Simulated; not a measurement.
RbCl (rock salt, Fm-3m) is relaxed with DFT-PBE with PAW potentials. What lattice parameters of the conventional cell result?

a = 6.699 Å.

Is it a metal or does it have a gap at this level?

A gap of 4.83 eV, direct.

Measured, for comparison: gap (eV) 8.50 [temperature not stated; as given in arXiv:cond-mat/9809176] against 4.83 (no spin–orbit coupling); a (Å) 6.532 [0 K or low temperature; as given in Klaus Doll, Hermann Stoll, Physical review. B, Condensed matter (1998), arXiv:cond-mat/9801031] against 6.699. The calculation is for a static lattice.

The PBE relaxation kept the symmetry of its start. Spin–orbit coupling is left out wherever it is not named.

Potentials: the later of the program's two PAW sets.
